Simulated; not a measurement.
Fe (bcc (W type)): measured values beside static-lattice DFT from the program (plane waves, PAW), each functional on its own relaxed cell.

Basis and source of the measured values:
- a, V: static lattice; 0 K; static lattice: zero-point anharmonic expansion removed; as given in Daniel Mejia-Rodriguez, S. B. Trickey, Physical review. B. (2018), arXiv:1807.09216
- B₀: static lattice; 0 K; corrected for temperature and zero-point phonon effects; as given in H. Levämäki, M. P. J. Punkkinen, K. Kokko et al., Physical Review B (2014), arXiv:1402.3671
- C11, C12, C44: 0 K or low temperature; 4 K; as given in Xianwei Sha, R. E. Cohen, Physical Review B (2006), arXiv:cond-mat/0612308

```
quantity     measured    LDA    PBE  PBE+D3(BJ)  PBEsol  r²SCAN  r²SCAN+D4
-----------  --------  -----  -----  ----------  ------  ------  ---------
a (Å)           2.853  2.751  2.831       2.804   2.785   2.867      2.860
V (Å³/atom)     11.61  10.41  11.35       11.03   10.81   11.78      11.70
B₀ (GPa)          174      –    192         209     224       –        178
C11 (GPa)         243      –    277         305     324       –        221
C12 (GPa)         138      –    150         164     176       –        152
C44 (GPa)         122      –    111         128     137       –       99.5
```

Errors where the measurement is reduced to the static lattice: a: LDA -3.6 %, PBE -0.8 %, PBE+D3(BJ) -1.7 %, PBEsol -2.4 %, r²SCAN 0.5 %, r²SCAN+D4 0.3 %; V: LDA -10.3 %, PBE -2.2 %, PBE+D3(BJ) -5.0 %, PBEsol -6.9 %, r²SCAN 1.5 %, r²SCAN+D4 0.8 %; B₀: PBE 10.4 %, PBE+D3(BJ) 20.3 %, PBEsol 28.8 %, r²SCAN+D4 2.4 %.

Where the basis is not the static lattice, differences also hold thermal and zero-point effects, which the calculations leave out.

Spin orders computed, not proven ground states: Fe, bcc (W type) with LDA ferromagnetic; Fe, bcc (W type) with PBE ferromagnetic; Fe, bcc (W type) with PBE+D3(BJ) ferromagnetic; Fe, bcc (W type) with PBEsol ferromagnetic; Fe, bcc (W type) with r²SCAN ferromagnetic; Fe, bcc (W type) with r²SCAN+D4 ferromagnetic. All cells were relaxed under the symmetry of their starts (and spin orders); stability against distortions was not tested throughout.

Potentials: the earlier of the program's two PAW sets. The files were generated under PBE; for other functionals the program regenerates the frozen cores, and for LDA and PBEsol the local potential too.

The program is a plane-wave DFT code.
